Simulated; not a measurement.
Here is the system:

InSb:
```
CELL_PARAMETERS angstrom
      0.00000     3.31752     3.31752
      3.31752     0.00000     3.31752
      3.31752     3.31752     0.00000
ATOMIC_POSITIONS crystal
  Sb 0.75000 0.75000 0.75000
  In 0.00000 0.00000 0.00000
```

This is the PBE-relaxed structure.

Task: All from PBE in a plane-wave PAW code, unless another level is named. Give the electronic character.

Result: no gap, with almost no states at the Fermi level (zero-gap or semimetallic).

Task: Next, the formation energy from the elements (no fitted shifts)?

Result: -0.13 eV/atom.

Space group F-43m (zinc blende). Symmetry was held in the PBE relaxation. The measured gap is 0.26 eV (E0, Γ; static lattice; as given in arXiv:2302.06325), which this level misses. The references are the lowest solids computed at this level, not always the standard phases. Spin–orbit coupling is left out wherever it is not named.

Potentials: the later of the program's two PAW sets.
